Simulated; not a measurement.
We consider wurtzite MgTe, described by r²SCAN (PAW).

Total energies, extrapolated to zero smearing (they compare only within this program, potentials and cutoff):

```csv
system,energy (eV/atom)
"wurtzite MgTe, relaxed",-4461.6765
hcp Mg,-1926.4081
trigonal Te,-6994.8233
```

Work out the enthalpy of formation per atom.

ΔH_f ≈ ΔE = -4461.6765 − [1 × (-1926.4081) + 1 × (-6994.8233)]/2 = -1.061 eV/atom (0 K, no vibrations). The reference value is -1.08 eV/atom (measured, 298 K, not corrected to a static lattice; as tabulated in Zhang et al. (2018), doi:10.1038/s41524-018-0065-z), a difference of +0.019 eV/atom.

Spin–orbit coupling, which matters for such heavy atoms, is left out.

The PAW data were made under PBE.

Note: an element that serves as reference relaxed to a cell well above its measured volume.

The program is a code for electronic structure.
